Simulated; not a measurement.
# BO (quartet): wave-function methods side by side, cc-pVDZ

How much of the correlation energy of BO (quartet) does each wave-function method recover here?

Computed with an electronic-structure code, Gaussian basis. Level: cc-pVDZ, core rule «outside noble gas», up to 2 orbitals frozen.

To be run: UHF; CCSD(T) on ROHF; CCSD(T) on UHF; BCCD(T) on ROHF; CISD as a restricted active space (open shells left free, so some higher excitations enter); CCSDT(Q) on ROHF; CCSDT(Q) on UHF; CASSCF and MRCISD+Q, 9 electrons in 8 orbitals; CASSCF and NEVPT4(SD), 9 electrons in 8 orbitals; CASSCF and NEVPT2, 9 electrons in 8 orbitals.

21 further runs of the same task are left out: 2 for a known fault of the program, 8 that didn't finish, 11 set aside as unsound or not needed. Runs told in other sessions of the task aren't counted.

### Step 1. The geometry

The geometry is a PBE0/def2-TZVP stationary point (not a proven minimum).

2 atoms, charge 0, spin multiplicity 4.

Atoms are counted from 1 here; the program's logs count them from 0.

Bond lengths: B1–O2 1.403 Å.

In the tables R marks a restricted open-shell determinant and U an unrestricted one; 'valence' is the active space of 9 electrons in 8 orbitals; energies count from the table's Hartree-Fock row.

### Step 2. UHF

in.yaml

```yaml
crystal:
  periodic: [false, false, false]
  atoms:
    - {symbol: B, position_ang: [0.000000, 0.000000, 0.000000]}
    - {symbol: O, position_ang: [0.000000, 0.000000, 1.403204]}
basis:
  gaussian: {orbitals: cc-pVDZ}
magnetization: {spin_polarized: true, initial_magnetization: 3}
hamiltonian: {xc: hf}
output: {orbitals: {seedname: orbitals}}
```

The run is started by

```console
$ dft run in.yaml --threads 1 --pin off --events-out ev --progress --plain --max-ram 2393MiB
```

What it wrote:

```text
Functional definition: HF
  name "HF"
  cite "Fock, Z. Phys. 61, 126 (1930) doi:10.1007/BF01340294"
  parent pbe
  exchange = exact_x
  correlation = 0
260 factors; integrals over basis functions are off by at most 6.7e-4 eV
mean field evaluation 1: about -2701.9147 eV, gradient 1.0e1 eV
mean field evaluation 2: about -2701.9170 eV, gradient 1.0e1 eV
mean field evaluation 4: about -2703.5944 eV, gradient 2.5e0 eV
mean field evaluation 8: about -2703.7574 eV, gradient 2.0e-1 eV
mean field evaluation 16: about -2704.2184 eV, gradient 5.6e-1 eV
mean field evaluation 32: about -2703.8561 eV, gradient 1.1e0 eV
mean field evaluation 64: about -2703.7408 eV, gradient 9.7e-1 eV
mean field evaluation 96: about -2704.2194 eV, gradient 7.0e-5 eV
mean field -2704.21944688 eV, -99.3782316870 hartree, gradient 2.4e-5 eV, S^2 3.754868; 3 other end points of the search recorded, 0 dependent functions left out
reference -2704.21944688 eV, -99.3782316870 hartree; 8, 5 occupied and 20, 23 virtual orbitals, 260 factors
Total energy: -2704.21944688 eV, -99.3782316870 hartree
```

Wall time 0.18 s (1 thread of Arm Neoverse V2, shared host).

From the report: ⟨S²⟩ of the determinant 3.755 (pure quartet: 3.75).

### Step 3. CCSD(T) on ROHF

in.yaml

```yaml
crystal:
  periodic: [false, false, false]
  atoms:
    - {symbol: B, position_ang: [0.000000, 0.000000, 0.000000]}
    - {symbol: O, position_ang: [0.000000, 0.000000, 1.403204]}
basis:
  gaussian: {orbitals: cc-pVDZ}
magnetization: {spin_polarized: false, initial_magnetization: 3}
correlation: {method: ccsd_t, electrons: outside_noble_gas}
```

The command is unchanged.

What it wrote (excerpt; [...] marks lines left out):

```text
Functional definition: HF
  name "HF"
  cite "Fock, Z. Phys. 61, 126 (1930) doi:10.1007/BF01340294"
  parent pbe
[...]
260 factors; integrals over basis functions are off by at most 6.7e-4 eV
[...]
mean field -2704.09701309 eV, -99.3737323283 hartree, gradient 2.4e-6 eV, S^2 3.750000; 10 other end points of the search recorded, 0 dependent functions left out
[...]
determinant -2704.09701309 eV, -99.3737323283 hartree, with singles and doubles -2709.38173035 eV, -99.5679421056 hartree
determinant -2703.63169910 eV, -99.3566323546 hartree, with singles and doubles -2708.84736988 eV, -99.5483047203 hartree
determinant -2701.09747107 eV, -99.2635011921 hartree, with singles and doubles -2706.46767322 eV, -99.4608524813 hartree
determinant -2704.09701309 eV, -99.3737323283 hartree, with singles and doubles -2709.39990217 eV, -99.5686099076 hartree
determinant -2703.63169910 eV, -99.3566323546 hartree, with singles and doubles -2708.85481928 eV, -99.5485784807 hartree
[...]
2 core orbitals not correlated: weight in the atoms' cores, before any rotation towards them, 1.000 or more for the frozen orbitals, at most 0.000 for the correlated occupied ones
reference -2704.09701309 eV, -99.3737323283 hartree; 6, 3 occupied and 20, 23 virtual orbitals, 260 factors
second order -4.67316913 eV of doubles, -0.08923308 eV of singles
cycle   1  -5.30288833 eV  change    7.5e-7 eV  update   2.5e-6
perturbative correction -0.15810324 eV, -0.0058101869 hartree
Total energy: -2709.55800466 eV, -99.5744200670 hartree
```

Run time: 1.1 s. Hardware: 1 thread of Arm Neoverse V2, shared host.

From the report: correlation -5.4610 eV; T1 0.026; largest double amplitude 0.11.

### Step 4. CCSD(T) on UHF

Edit in.yaml of step 3 so:

```diff
@@ -7,3 +7,3 @@
   gaussian: {orbitals: cc-pVDZ}
-magnetization: {spin_polarized: false, initial_magnetization: 3}
+magnetization: {spin_polarized: true, initial_magnetization: 3}
 correlation: {method: ccsd_t, electrons: outside_noble_gas}
```

Same command.

What it wrote (excerpt; [...] marks lines left out):

```text
Functional definition: HF
  name "HF"
  cite "Fock, Z. Phys. 61, 126 (1930) doi:10.1007/BF01340294"
  parent pbe
[...]
260 factors; integrals over basis functions are off by at most 6.7e-4 eV
[...]
mean field -2704.21944688 eV, -99.3782316870 hartree, gradient 1.6e-6 eV, S^2 3.754868; 12 other end points of the search recorded, 0 dependent functions left out
determinant -2704.21944688 eV, -99.3782316870 hartree, with singles and doubles -2709.38292999 eV, -99.5679861915 hartree
determinant -2703.75801980 eV, -99.3612745548 hartree, with singles and doubles -2708.85022459 eV, -99.5484096291 hartree
determinant -2701.26914247 eV, -99.2698099996 hartree, with singles and doubles -2706.47079580 eV, -99.4609672338 hartree
determinant -2704.21944688 eV, -99.3782316870 hartree, with singles and doubles -2709.39988274 eV, -99.5686091935 hartree
determinant -2703.75801980 eV, -99.3612745548 hartree, with singles and doubles -2708.85725317 eV, -99.5486679246 hartree
2 core orbitals not correlated: weight in the atoms' cores, before any rotation towards them, 1.000 or more for the frozen orbitals, at most 0.000 for the correlated occupied ones
reference -2704.21944688 eV, -99.3782316870 hartree; 6, 3 occupied and 20, 23 virtual orbitals, 260 factors
second order -4.63916685 eV of doubles, -0.00000000 eV of singles
cycle   1  -5.18043565 eV  change    2.1e-7 eV  update   2.2e-6
perturbative correction -0.15557144 eV, -0.0057171451 hartree
Total energy: -2709.55545397 eV, -99.5743263309 hartree
```

It took 1.2 s on 1 thread of Arm Neoverse V2, shared host.

From the report: ⟨S²⟩ of the determinant 3.755 (pure quartet: 3.75); correlation -5.3360 eV; T1 0.023; largest double amplitude 0.11.

### Step 5. BCCD(T) on ROHF

in.yaml

```yaml
crystal:
  periodic: [false, false, false]
  atoms:
    - {symbol: B, position_ang: [0.000000, 0.000000, 0.000000]}
    - {symbol: O, position_ang: [0.000000, 0.000000, 1.403204]}
basis:
  gaussian: {orbitals: cc-pVDZ}
magnetization: {spin_polarized: false, initial_magnetization: 3}
correlation: {method: bccd_t, electrons: outside_noble_gas}
```

Same command.

What it wrote (excerpt; [...] marks lines left out):

```text
Functional definition: HF
  name "HF"
  cite "Fock, Z. Phys. 61, 126 (1930) doi:10.1007/BF01340294"
  parent pbe
[...]
260 factors; integrals over basis functions are off by at most 6.7e-4 eV
[...]
mean field -2704.09701309 eV, -99.3737323283 hartree, gradient 2.4e-6 eV, S^2 3.750000; 10 other end points of the search recorded, 0 dependent functions left out
[...]
determinant -2704.09701309 eV, -99.3737323283 hartree, with singles and doubles -2709.38173035 eV, -99.5679421056 hartree
determinant -2703.63169910 eV, -99.3566323546 hartree, with singles and doubles -2708.84736988 eV, -99.5483047203 hartree
determinant -2701.09747107 eV, -99.2635011921 hartree, with singles and doubles -2706.46767322 eV, -99.4608524813 hartree
determinant -2704.09701309 eV, -99.3737323283 hartree, with singles and doubles -2709.39990217 eV, -99.5686099076 hartree
determinant -2703.63169910 eV, -99.3566323546 hartree, with singles and doubles -2708.85481928 eV, -99.5485784807 hartree
[...]
2 core orbitals not correlated: weight in the atoms' cores, before any rotation towards them, 1.000 or more for the frozen orbitals, at most 0.000 for the correlated occupied ones
reference -2704.09701309 eV, -99.3737323283 hartree; 6, 3 occupied and 20, 23 virtual orbitals, 260 factors
second order -4.67316913 eV of doubles, -0.08923308 eV of singles
cycle   1  -5.28557954 eV  change    1.7e-2 eV  update   1.2e-2
[...]
cycle  11  -5.28332329 eV  change   -3.3e-6 eV  update   7.3e-6
perturbative correction -0.17372005 eV, -0.0063840941 hartree
Total energy: -2709.55405643 eV, -99.5742749720 hartree
```

Run time: 1.3 s. Hardware: 1 thread of Arm Neoverse V2, shared host.

From the report: correlation -5.4570 eV; largest double amplitude 0.11.

### Step 6. CISD as a restricted active space (open shells left free, so some higher excitations enter)

Edit in.yaml of step 5 so:

```diff
@@ -8,2 +8,2 @@
 magnetization: {spin_polarized: false, initial_magnetization: 3}
-correlation: {method: bccd_t, electrons: outside_noble_gas}
+correlation: {active_space: {ras: {orbitals: [3, 3, 20], electrons: 9, max_holes: 2, max_particles: 2}, fixed_orbitals: true}}
```

Same command.

What it wrote:

```text
Functional definition: HF
  name "HF"
  cite "Fock, Z. Phys. 61, 126 (1930) doi:10.1007/BF01340294"
  parent pbe
  exchange = exact_x
  correlation = 0
260 factors; integrals over basis functions are off by at most 6.7e-4 eV
mean field evaluation 1: about -2702.1799 eV, gradient 1.1e1 eV
mean field evaluation 2: about -2702.1820 eV, gradient 1.1e1 eV
mean field evaluation 4: about -2703.6065 eV, gradient 1.3e0 eV
mean field evaluation 8: about -2703.6317 eV, gradient 1.9e-4 eV
mean field evaluation 16: about -2704.0071 eV, gradient 9.9e-1 eV
mean field evaluation 32: about -2703.6317 eV, gradient 2.5e-6 eV
mean field evaluation 64: about -2703.6319 eV, gradient 7.6e-3 eV
mean field evaluation 96: about -2703.6311 eV, gradient 2.5e-1 eV
mean field -2704.09701309 eV, -99.3737323283 hartree, gradient 2.4e-6 eV, S^2 3.750000; 9 other end points of the search recorded, 0 dependent functions left out
reference -2704.09701309 eV, -99.3737323283 hartree; 8, 5 occupied and 20, 23 virtual orbitals, 260 factors
state -2709.20452404 eV, -99.5614298937 hartree
Total energy: -2709.20452404 eV, -99.5614298937 hartree
```

It took 1.1 s on 1 thread of Arm Neoverse V2, shared host.

From the report: 12,496 determinants.

### Step 7. CCSDT(Q) on ROHF

Edit in.yaml of step 6 so:

```diff
@@ -8,2 +8,2 @@
 magnetization: {spin_polarized: false, initial_magnetization: 3}
-correlation: {active_space: {ras: {orbitals: [3, 3, 20], electrons: 9, max_holes: 2, max_particles: 2}, fixed_orbitals: true}}
+correlation: {method: ccsdt_q, electrons: outside_noble_gas}
```

Launched as before.

What it wrote (excerpt; [...] marks lines left out):

```text
Functional definition: HF
  name "HF"
  cite "Fock, Z. Phys. 61, 126 (1930) doi:10.1007/BF01340294"
  parent pbe
[...]
464 factors; integrals over basis functions are off by at most 1.7e-7 eV
[...]
mean field -2704.09705772 eV, -99.3737339684 hartree, gradient 2.3e-6 eV, S^2 3.750000; 10 other end points of the search recorded, 0 dependent functions left out
[...]
determinant -2704.09705772 eV, -99.3737339684 hartree, with singles and doubles -2709.38178176 eV, -99.5679439947 hartree
determinant -2703.63175271 eV, -99.3566343246 hartree, with singles and doubles -2708.84742607 eV, -99.5483067854 hartree
determinant -2701.09752240 eV, -99.2635030784 hartree, with singles and doubles -2706.46773028 eV, -99.4608545780 hartree
determinant -2704.09705772 eV, -99.3737339684 hartree, with singles and doubles -2709.39995343 eV, -99.5686117914 hartree
determinant -2703.63175271 eV, -99.3566343246 hartree, with singles and doubles -2708.85487550 eV, -99.5485805468 hartree
[...]
2 core orbitals not correlated: weight in the atoms' cores, before any rotation towards them, 1.000 or more for the frozen orbitals, at most 0.000 for the correlated occupied ones
reference -2704.09705772 eV, -99.3737339684 hartree; 6, 3 occupied and 20, 23 virtual orbitals, 464 factors
second order -4.67318707 eV of doubles, -0.08923285 eV of singles
cycle   1  -5.05069648 eV  change   -2.9e-1 eV  update   6.9e-2
[...]
cycle  26  -5.69968061 eV  change    9.8e-7 eV  update   4.0e-7
perturbative correction -0.06720868 eV, -0.0024698734 hartree
WARN: these amplitudes may be one of several solutions (largest doubles amplitude 0.78, level shift 0.00 eV)
Total energy: -2709.86394701 eV, -99.5856632410 hartree
```

It took 6.5 s on 1 thread of Arm Neoverse V2, shared host.

From the report: correlation -5.7669 eV; T1 0.032; largest double amplitude 0.78. The report flags that the cluster equations may have other roots.

[end of part 1 of 2]
